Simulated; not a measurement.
# C2H4FNS: single points with varied inputs, part 2 of 2

Gaussian basis; the settings change from run to run.

### 7 B97/def2-TZVPP

Options: atoms shaken by 0.08 Å.

in.yaml

```yaml
crystal:
  periodic: [false, false, false]
  atoms:
    - {symbol: N, position_ang: [-1.472680, -0.347710, -0.007305]}
    - {symbol: C, position_ang: [-0.065333, 0.254189, 0.474832]}
    - {symbol: S, position_ang: [0.221579, 0.943207, 1.844776]}
    - {symbol: C, position_ang: [1.007347, 0.200929, -0.437234]}
    - {symbol: F, position_ang: [0.608284, -0.540591, -1.607203]}
    - {symbol: H, position_ang: [-1.382715, -0.718000, -0.619623]}
    - {symbol: H, position_ang: [-2.015081, -0.137614, 0.977193]}
    - {symbol: H, position_ang: [1.718298, -0.542945, 0.142775]}
    - {symbol: H, position_ang: [1.506404, 1.095453, -0.724617]}
basis:
  gaussian: {orbitals: def2-TZVPP}
hamiltonian: {xc: {name: B97}}
```

Started as:

```bash
> dft run in.yaml --threads 2 --pin off --events-out ev --progress --plain --max-ram 4352MiB
```

Output, cut to the lines that bear on the results:

```text
Functional definition: B97
  name "B97"
  cite "Becke, J. Chem. Phys. 107, 8554 (1997) doi:10.1063/1.475007"
[...]
      + integral(e_c_pw_opposite_spin*poly(b97_u_opposite, cos0, cos1, cos2))
1203 factors; their error is unknown
[...]
mean field -17174.79345688 eV, -631.1620180472 hartree, gradient 6.8e-5 eV, S^2 0.000000; 0 other end points of the search recorded, 0 dependent functions left out
reference -17174.79347804 eV, -631.1620188250 hartree; 24, 24 occupied and 198, 198 virtual orbitals, 1203 factors
Total energy: -17174.79347804 eV, -631.1620188250 hartree
```

Run time: 8.5 s. Hardware: 2 threads of Arm Neoverse V1, shared host; peak memory 0.42 GiB.

### 8 wB97X/6-31++G**

This run has a point charge of 2.00 e beside it.

in.yaml

```yaml
crystal:
  periodic: [false, false, false]
  atoms:
    - {symbol: N, position_ang: [-1.286748, -0.249631, 0.196212]}
    - {symbol: C, position_ang: [-0.096423, 0.217719, 0.554976]}
    - {symbol: S, position_ang: [0.255436, 0.948752, 1.981055]}
    - {symbol: C, position_ang: [0.989171, 0.035986, -0.470865]}
    - {symbol: F, position_ang: [0.524853, -0.595792, -1.614590]}
    - {symbol: H, position_ang: [-1.413813, -0.685836, -0.702632]}
    - {symbol: H, position_ang: [-2.059995, -0.162197, 0.833590]}
    - {symbol: H, position_ang: [1.790688, -0.568621, -0.042754]}
    - {symbol: H, position_ang: [1.385432, 1.013320, -0.751991]}
basis:
  gaussian: {orbitals: "6-31++G**", point_charges: [{charge: 2.00, position_ang: [4.760, -0.255, 0.706]}]}
hamiltonian: {xc: {name: wB97X}}
output: {forces: true}
```

The command is unchanged.

Output, cut to the lines that bear on the results:

```text
Functional definition: wB97X
  name "wB97X"
  cite "Chai & Head-Gordon, J. Chem. Phys. 128, 084106 (2008) doi:10.1063/1.2834918"
  cite "Becke, J. Chem. Phys. 107, 8554 (1997) doi:10.1063/1.475007"
[...]
  # The coefficients of nought are those of the uniform gas.
[...]
      + exact_x_lr(omega)
[...]
      + integral(e_c_pw_opposite_spin*poly(b97_u_opposite, 1, cos1, cos2, cos3, cos4))
1085 factors; integrals over basis functions are off by at most 9.6e-4 eV
297 factors; integrals over basis functions are off by at most 1.3e-5 eV
[...]
mean field -17180.70667243 eV, -631.3793247106 hartree, gradient 3.3e-5 eV, S^2 0.000000; 0 other end points of the search recorded, 0 dependent functions left out
[...]
reference -17180.70661856 eV, -631.3793227308 hartree; 24, 24 occupied and 99, 99 virtual orbitals, 1085 factors
Total energy: -17180.70661856 eV, -631.3793227308 hartree
Atom 0 at    -1.286748    -0.249631     0.196212 Å, force     1.302101     0.387399     0.456537 eV/Å
Atom 1 at    -0.096423     0.217719     0.554976 Å, force    -1.264318    -0.576931    -0.251582 eV/Å
Atom 2 at     0.255436     0.948752     1.981055 Å, force     0.742796     0.178174     0.424214 eV/Å
Atom 3 at     0.989171     0.035986    -0.470865 Å, force     0.347609    -0.828850    -1.198320 eV/Å
Atom 4 at     0.524853    -0.595792    -1.614590 Å, force     0.169185     0.204577     0.487365 eV/Å
Atom 5 at    -1.413813    -0.685836    -0.702632 Å, force    -0.136322    -0.086745    -0.332519 eV/Å
Atom 6 at    -2.059995    -0.162197     0.833590 Å, force    -0.396190    -0.034894     0.067118 eV/Å
Atom 7 at     1.790688    -0.568621    -0.042754 Å, force     0.651564     0.474783     0.426409 eV/Å
Atom 8 at     1.385432     1.013320    -0.751991 Å, force    -0.006022     0.332650    -0.000300 eV/Å
Dipole moment:    -2.194536     0.117106    -0.238043 e Å
```

It took 10 s on 2 threads of Arm Neoverse V1, shared host; peak memory 0.33 GiB.

Largest force 1.498 eV/Å, dipole 10.62 D.

### 9 SVWN5/6-31G

Options: atoms shaken by 0.15 Å, density fitting with cc-pVTZ-jkfit.

in.yaml

```yaml
crystal:
  periodic: [false, false, false]
  atoms:
    - {symbol: N, position_ang: [-1.309895, -0.274298, 0.378053]}
    - {symbol: C, position_ang: [-0.359995, 0.328067, 0.405791]}
    - {symbol: S, position_ang: [0.371011, 0.825346, 1.890484]}
    - {symbol: C, position_ang: [1.041754, 0.072969, -0.576168]}
    - {symbol: F, position_ang: [0.299079, -0.781034, -1.580156]}
    - {symbol: H, position_ang: [-1.236376, -0.382675, -0.642955]}
    - {symbol: H, position_ang: [-1.832587, -0.138822, 0.846921]}
    - {symbol: H, position_ang: [1.670504, -0.657644, -0.279810]}
    - {symbol: H, position_ang: [1.419520, 1.124993, -0.574872]}
basis:
  gaussian: {orbitals: 6-31G, fitting: {mean_field: cc-pVTZ-jkfit}}
hamiltonian: {xc: {name: SVWN5}}
```

The command is unchanged.

Output:

```text
Functional definition: SVWN5
  name "SVWN5"
  cite "Dirac, Proc. Camb. Phil. Soc. 26, 376 (1930) doi:10.1017/S0305004100016108"
  cite "Slater, Phys. Rev. 81, 385 (1951) doi:10.1103/PhysRev.81.385"
  cite "Vosko, Wilk & Nusair, Can. J. Phys. 58, 1200 (1980) doi:10.1139/p80-159"
  exchange = slater_x
  correlation = vwn5_c
557 factors; integrals over basis functions are off by at most 5.2e-3 eV
mean field evaluation 1: about -17075.4376 eV, gradient 6.1e1 eV
mean field evaluation 2: about -17061.9934 eV, gradient 9.4e1 eV
mean field evaluation 4: about -17082.6446 eV, gradient 1.4e1 eV
mean field evaluation 8: about -17083.2823 eV, gradient 1.2e-1 eV
mean field evaluation 16: about -17083.2798 eV, gradient 2.2e-5 eV
mean field -17083.27981800 eV, -627.7989538484 hartree, gradient 2.2e-5 eV, S^2 0.000000; 0 other end points of the search recorded, 0 dependent functions left out
reference -17083.27984029 eV, -627.7989546677 hartree; 24, 24 occupied and 33, 33 virtual orbitals, 557 factors
Total energy: -17083.27984029 eV, -627.7989546677 hartree
```

Wall time 0.5 s (2 threads of Arm Neoverse V1, shared host).

### 10 r2SCAN50/def2-TZVP

Set apart from the defaults: a grid of angular degree 23.

in.yaml

```yaml
crystal:
  periodic: [false, false, false]
  atoms:
    - {symbol: N, position_ang: [-1.286748, -0.249631, 0.196212]}
    - {symbol: C, position_ang: [-0.096423, 0.217719, 0.554976]}
    - {symbol: S, position_ang: [0.255436, 0.948752, 1.981055]}
    - {symbol: C, position_ang: [0.989171, 0.035986, -0.470865]}
    - {symbol: F, position_ang: [0.524853, -0.595792, -1.614590]}
    - {symbol: H, position_ang: [-1.413813, -0.685836, -0.702632]}
    - {symbol: H, position_ang: [-2.059995, -0.162197, 0.833590]}
    - {symbol: H, position_ang: [1.790688, -0.568621, -0.042754]}
    - {symbol: H, position_ang: [1.385432, 1.013320, -0.751991]}
basis:
  gaussian: {orbitals: def2-TZVP, final_grid: {core_spheres: 8, valence_spheres: 7, degree: 23}}
hamiltonian: {xc: {name: r2SCAN50}}
output: {forces: true}
```

Same command.

Output, cut to the lines that bear on the results:

```text
Functional definition: r2SCAN50
  name "r2SCAN50"
  cite "Bursch, Neugebauer, Ehlert & Grimme, J. Chem. Phys. 156, 134105 (2022) doi:10.1063/5.0086040"
  cite "Furness, Kaplan, Ning, Perdew & Sun, J. Phys. Chem. Lett. 11, 8208 (2020) doi:10.1021/acs.jpclett.0c02405"
  cite "Furness, Kaplan, Ning, Perdew & Sun, J. Phys. Chem. Lett. 11, 9248 (2020) doi:10.1021/acs.jpclett.0c03077"
  parent r2scan
[...]
1256 factors; their error is unknown
[...]
mean field -17178.62186589 eV, -631.3027094832 hartree, gradient 6.6e-5 eV, S^2 0.000000; 0 other end points of the search recorded, 0 dependent functions left out
[...]
reference -17178.62187182 eV, -631.3027097012 hartree; 24, 24 occupied and 161, 161 virtual orbitals, 1256 factors
Total energy: -17178.62187182 eV, -631.3027097012 hartree
Atom 0 at    -1.286748    -0.249631     0.196212 Å, force     0.240604     0.079679     0.039038 eV/Å
Atom 1 at    -0.096423     0.217719     0.554976 Å, force    -0.330246    -0.107209    -0.049474 eV/Å
Atom 2 at     0.255436     0.948752     1.981055 Å, force    -0.102925    -0.218527    -0.427111 eV/Å
Atom 3 at     0.989171     0.035986    -0.470865 Å, force     0.001613    -0.130444    -0.292545 eV/Å
Atom 4 at     0.524853    -0.595792    -1.614590 Å, force     0.183121     0.340858     0.656176 eV/Å
Atom 5 at    -1.413813    -0.685836    -0.702632 Å, force     0.078674     0.207009     0.415949 eV/Å
Atom 6 at    -2.059995    -0.162197     0.833590 Å, force     0.365107    -0.031218    -0.278721 eV/Å
Atom 7 at     1.790688    -0.568621    -0.042754 Å, force    -0.279727     0.171715    -0.139972 eV/Å
Atom 8 at     1.385432     1.013320    -0.751991 Å, force    -0.156221    -0.311862     0.076662 eV/Å
Dipole moment:    -0.310637    -0.281023    -0.447043 e Å
```

Wall time 4.5 s (2 threads of Arm Neoverse V1, shared host); peak memory 0.43 GiB.

Largest force 0.762 eV/Å, dipole 2.94 D.

### 11 All runs side by side

```tsv
level	charge	multiplicity	geometry	functions	energy (eV)	time
LC-wPBE/def2-TZVPP	0	1	shaken	222	-17171.568	4.7 s
PBE/def2-mTZVPP	0	1	scaled	133	-17169.654	1.8 s
B97M-V/6-31G*	0	1	relaxed	87	-17176.821	6.5 s
PBE-QIDH/ANO-RCC-VTZP	0	3	relaxed	210	-17201.226	86 s
rPW86-PBE/x2c-TZVPPall	0	3	relaxed, point charge	222	-17232.256	74 s
B97/def2-TZVPP	0	1	shaken	222	-17174.793	8.5 s
wB97X/6-31++G**	0	1	relaxed, point charge	123	-17180.707	10 s
SVWN5/6-31G	0	1	shaken	57	-17083.280	0.5 s
r2SCAN50/def2-TZVP	0	1	relaxed	185	-17178.622	4.5 s
```

### 12 Results

This closing draws on all 2 parts.

```
                                         quantity                        value
                                             runs                            9
                                         quickest           SVWN5/6-31G, 0.5 s
                                          slowest  PBE-QIDH/ANO-RCC-VTZP, 86 s
spread of total energies, same state and geometry                       1.8 eV
```

In words: PBE-QIDH/ANO-RCC-VTZP took 171 times as long as SVWN5/6-31G. The jobs differ in tasks and options as well as level. At the PBE0-D4/def2-TZVP geometry and in the same state, runs without warnings or point charges leave forces up to 0.76 eV/Å (r2SCAN50/def2-TZVP), against 20.5 eV/Å where the atoms were moved.
